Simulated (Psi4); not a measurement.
**PH3 (phosphine): BHLYP/cc-pV(T+d)Z (density fitting)**

Aim: the energy of PH3 (phosphine). Input form: a Python script.

Program for the calculation: Psi4 1.11.

2 further runs of the same task are left out: 1 that didn't finish, 1 set aside as unsound or not needed.

**What was measured.**

NIST CCCBDB quotes, for the gas: dipole moment 0.58 D.

The runs below are set against these values where they give the same quantity.

## 1. The system as given

PH3 has 4 atoms, charge 0, and is taken as a singlet. As SMILES, `P`. Geometry: relaxed at PBE0-D4/def2-TZVP (4 decimals).

Bond lengths: P1–H2 1.420 Å, P1–H3 1.420 Å, P1–H4 1.420 Å. Angles: H2–P1–H3 93.1°, H2–P1–H4 93.1°, H3–P1–H4 93.1°.

## 2. A single-point energy at BHLYP/cc-pV(T+d)Z (density fitting)

h3p.sdf reads:

```

     RDKit          3D

  4  3  0  0  0  0  0  0  0  0999 V2000
    0.3460   -0.3265   -0.3328 P   0  0  0  0  0  0  0  0  0  0  0  0
    0.6309   -0.0340    1.0270 H   0  0  0  0  0  0  0  0  0  0  0  0
   -1.0055   -0.6630   -0.0572 H   0  0  0  0  0  0  0  0  0  0  0  0
    0.0287    1.0235   -0.6369 H   0  0  0  0  0  0  0  0  0  0  0  0
  2  1  1  0
  3  1  1  0
  4  1  1  0
M  END
$$$$
```

h3p.py reads:

```python
import psi4
from rdkit import Chem

psi4.set_memory(1600000000)
psi4.set_num_threads(1)
psi4.set_output_file('psi4.out', False)

rd = Chem.SDMolSupplier('h3p.sdf', removeHs=False, sanitize=False)[0]
xyz = rd.GetConformer().GetPositions()
atoms = '\n'.join(f'{a.GetSymbol()} {x:.4f} {y:.4f} {z:.4f}' for a, (x, y, z) in zip(rd.GetAtoms(), xyz))
mol = psi4.geometry('0 1\n' + atoms + '')

energy_value, wavefunction = psi4.energy("bhhlyp/cc-pV(T+d)Z", molecule=mol, return_wfn=True)
print('E =', round(energy_value, 9))
```

Command:

```bash
$ python h3p.py
```

psi4.out:

```text
Psi4 1.11 release

   => Loading Basis Set <=

    Name: CC-PV(T+D)Z
    Role: ORBITAL
    Keyword: BASIS

         ---------------------------------------------------------
                                   SCF
                              RKS Reference
                        1 Threads,   1525 MiB Core
         ---------------------------------------------------------

  ==> Geometry <==

    Molecular point group: c1
    Full point group: C1

    Geometry (in Angstrom), charge = 0, multiplicity = 1:

       Center              X                  Y                   Z               Mass
    ------------   -----------------  -----------------  -----------------  -----------------
         P            0.041024776755    -0.038715484097    -0.039465485435    30.973761998420
         H            0.325924776755     0.253784515903     1.320334514565     1.007825032230
         H           -1.310475223245    -0.375215484097     0.236134514565     1.007825032230
         H           -0.276275223245     1.311284515903    -0.343565485435     1.007825032230

  Running in c1 symmetry.

  Rotational constants: A =      4.44589  B =      4.44523  C =      3.93621 [cm^-1]
  Rotational constants: A = 133284.46638  B = 133264.53538  C = 118004.66813 [MHz]
  Nuclear repulsion =   17.542621841641523

  Charge       = 0
  Multiplicity = 1
  Electrons    = 18
  Nalpha       = 9
  Nbeta        = 9

  ==> Algorithm <==

  SCF Algorithm Type is DF.
  DIIS enabled.
  MOM disabled.
  Fractional occupation disabled.
  Guess Type is SAD.
  Energy threshold   = 1.00e-06
  Density threshold  = 1.00e-06
  Integral threshold = 1.00e-12

  ==> Primary Basis <==

  Basis Set: CC-PV(T+D)Z
    Blend: CC-PV(T+D)Z
    Number of shells: 31
    Number of basis functions: 81
    Number of Cartesian functions: 90
    Spherical Harmonics?: true
    Max angular momentum: 3

  ==> DFT Potential <==

   => LibXC <=

    Version 7.1.2

   => Composite Functional: BHANDHLYP <=

    BHandHLYP Hyb-GGA Exchange-Correlation Functional

    Defined through Gaussian implementation.

    Deriv               =              1
    GGA                 =           TRUE
    Meta                =          FALSE

    Exchange Hybrid     =           TRUE
    MP2 Hybrid          =          FALSE

   => Exchange Functionals <=

    0.5000         Becke 88

   => Exact (HF) Exchange <=

    0.5000               HF

   => Correlation Functionals <=

    1.0000   Lee, Yang & Parr

   => LibXC Density Thresholds  <==

    XC_HYB_GGA_XC_BHANDHLYP:  1.00E-15

   => Molecular Quadrature <=

    Radial Scheme          =       TREUTLER
    Pruning Scheme         =           NONE
    Nuclear Scheme         =       TREUTLER

    Blocking Scheme        =         OCTREE
    BS radius alpha        =              1
    Pruning alpha          =              1
    Radial Points          =             75
    Spherical Points       =            302
    Total Points           =          87406
    Total Blocks           =            694
    Max Points             =            256
    Max Functions          =             81
    Weights Tolerance      =       1.00E-15

   => Loading Basis Set <=

    Name: (CC-PV(T+D)Z AUX)
    Role: JKFIT
    Keyword: DF_BASIS_SCF

  ==> Integral Setup <==

  DFHelper Memory: AOs need 0.012 GiB; user supplied 0.920 GiB.
  SCF_SUBTYPE=INCORE selected. In-core MEM_DF algorithm will be used.
  Using in-core AOs.

  ==> MemDFJK: Density-Fitted J/K Matrices <==

    J tasked:                   Yes
    K tasked:                   Yes
    wK tasked:                   No
    Memory [MiB]:               941
    Algorithm:                 Core
    Schwarz Cutoff:           1E-12
    Mask sparsity (%):       0.0000
    Fitting Condition:        1E-10

   => Auxiliary Basis Set <=

  Basis Set: (CC-PV(T+D)Z AUX)
    Blend: CC-PVTZ-JKFIT
    Number of shells: 67
    Number of basis functions: 211
    Number of Cartesian functions: 250
    Spherical Harmonics?: true
    Max angular momentum: 4

  Cached 100.0% of DFT collocation blocks in 0.198 [GiB].

  Minimum eigenvalue in the overlap matrix is 2.8315573422E-03.
  Reciprocal condition number of the overlap matrix is 5.4257675483E-04.
    Using symmetric orthogonalization.

  ==> Pre-Iterations <==

  SCF Guess: Superposition of Atomic Densities via on-the-fly atomic UHF (no occupation information).

   -------------------------
    Irrep   Nso     Nmo
   -------------------------
     A         81      81
   -------------------------
    Total      81      81
   -------------------------

  ==> Iterations <==

                           Total Energy        Delta E     RMS |[F,P]|

   @DF-RKS iter SAD:  -342.84103022902485   -3.42841e+02   0.00000e+00
   @DF-RKS iter   1:  -343.11973282729747   -2.78703e-01   3.17081e-03 ADIIS/DIIS
   @DF-RKS iter   2:  -343.14321582580016   -2.34830e-02   1.83068e-03 ADIIS/DIIS
   @DF-RKS iter   3:  -343.15308671423531   -9.87089e-03   1.01862e-04 ADIIS/DIIS
   @DF-RKS iter   4:  -343.15316528018349   -7.85659e-05   4.37393e-05 DIIS
   @DF-RKS iter   5:  -343.15317242843474   -7.14825e-06   2.99477e-06 DIIS
   @DF-RKS iter   6:  -343.15317250521042   -7.67757e-08   2.34547e-07 DIIS
  Energy and wave function converged.

  ==> Post-Iterations <==

   Electrons on quadrature grid:
      Ntotal   =   18.0000091613 ; deviation = 9.161e-06

    Orbital Energies [Eh]
    ---------------------

    Doubly Occupied:

       1A    -78.184563     2A     -6.911926     3A     -4.972840
       4A     -4.972840     5A     -4.969947     6A     -0.732483
       7A     -0.442973     8A     -0.442935     9A     -0.327874

    Virtual:

      10A      0.065291    11A      0.065314    12A      0.065972
      13A      0.221544    14A      0.221556    15A      0.292568
      16A      0.299342    17A      0.299351    18A      0.314587
      19A      0.398150    20A      0.398158    21A      0.450861
      22A      0.539458    23A      0.644769    24A      0.644814
      25A      0.810398    26A      0.854296    27A      0.854350
      28A      0.972833    29A      0.972889    30A      1.100779
      31A      1.170100    32A      1.170122    33A      1.263379
      34A      1.283266    35A      1.283270    36A      1.367072
      37A      1.426132    38A      1.568452    39A      1.568494
      40A      1.649613    41A      1.731885    42A      1.731929
      43A      1.799568    44A      1.813859    45A      1.813871
      46A      2.141151    47A      2.448767    48A      2.448777
      49A      2.689112    50A      2.773667    51A      2.773683
      52A      3.285890    53A      3.285929    54A      3.300786
      55A      3.341630    56A      3.341677    57A      3.581995
      58A      3.645569    59A      3.645671    60A      3.672549
      61A      3.711797    62A      3.781712    63A      3.793281
      64A      3.793321    65A      4.021174    66A      4.029915
      67A      4.029925    68A      4.131321    69A      4.131357
      70A      4.245512    71A      4.301166    72A      4.301181
      73A      4.302161    74A      4.703158    75A      4.703206
      76A      5.889979    77A      6.075813    78A      6.075880
      79A      6.128731    80A      6.985477    81A      6.985512

    Final Occupation by Irrep:
              A
    DOCC [     9 ]
    NA   [     9 ]
    NB   [     9 ]

  @DF-RKS Final Energy:  -343.15317250521042

   => Energetics <=

    Nuclear Repulsion Energy =             17.5426218416415232
    One-Electron Energy =                -508.5394090664568694
    Two-Electron Energy =                 160.3394220683838398
    DFT Exchange-Correlation Energy =     -12.4958073487788699
    Empirical Dispersion Energy =           0.0000000000000000
    VV10 Nonlocal Energy =                  0.0000000000000000
    Total Energy =                       -343.1531725052104207

Computation Completed

Properties will be evaluated at   0.000000,   0.000000,   0.000000 [a0]

Properties computed using the SCF density matrix

 Multipole Moments:

 ------------------------------------------------------------------------------------
     Multipole            Electronic (a.u.)      Nuclear  (a.u.)        Total (a.u.)
 ------------------------------------------------------------------------------------

 L = 1.  Multiply by 2.5417464519 to convert [e a0] to [Debye]
 Dipole X            :          1.0753959           -1.2197313           -0.1443355
 Dipole Y            :         -1.0148286            1.1510724            0.1362438
 Dipole Z            :         -1.0345971            1.1733711            0.1387741
 Magnitude           :                                                    0.2421845

 ------------------------------------------------------------------------------------

	total time  =          3 seconds =       0.05 minutes
```

The script printed:

```text
E = -343.153172505
```

Wall time 4.5 s (1 thread of Intel Xeon Platinum 8275CL at 3.00GHz (Skylake/Cascade Lake), shared host); peak memory 0.53 GiB.

## 3. What came out

At BHLYP/cc-pV(T+d)Z (density fitting):

```
     quantity          value
 total energy  -343.15317 Eh
dipole moment         0.62 D
  HOMO energy       -8.92 eV
  LUMO energy        1.78 eV
HOMO–LUMO gap       10.70 eV
```

The measured dipole moment is 0.58 D (NIST CCCBDB); the computed value is 0.04 D (6 %) too high.
